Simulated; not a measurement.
Chalcopyrite AgGaS2 was calculated with r²SCAN-D4 (PAW).

Numerical settings: plane-wave cutoff 560 eV, 8×8×8 k mesh, Fermi–Dirac smearing 0.01 eV, no spin polarisation, scalar-relativistic PAW data made under PBE.

Energies at three volumes about the minimum:

| V (Å³/atom) | E − E_lowest (meV/atom) |
|---|---|
| 20.797 | 1.99 |
| 21.222 | 0.00 |
| 21.646 | 1.78 |

Q: Fit a parabola by hand: where is the minimum, and what is the bulk modulus?

A: Slopes: (0.00 − 1.99)/(21.222 − 20.797) = -4.682 and (1.78 − 0.00)/(21.646 − 21.222) = 4.198 meV/Å³. Curvature E″ = 2 × (4.198 − (-4.682))/(21.646 − 20.797) = 20.919 meV/Å⁶. From the middle of the first interval, the slope vanishes at V0 = 21.0095 − (-4.682)/20.919 = 21.233 Å³/atom. B = V0 E″ = 21.233 × 20.919 meV/Å³ × 0.1602 GPa per meV/Å³ = 71.2 GPa. The full Birch–Murnaghan fit to all volumes gives V0 = 21.226 Å³/atom and B0 = 71.0 GPa.

Shape and atoms are relaxed at each volume.

Measured, for comparison: bulk modulus 67 GPa (temperature not stated, not corrected to a static lattice, our sources range from 60.0 to 72.2; as tabulated in Toher et al. (2017), arXiv:1611.05714). Computed (rounded) less measured: bulk modulus not scored (sources differ).

Note: the bulk modulus comes from volumes at which shape and atoms were relaxed.

The program is an electronic-structure code.
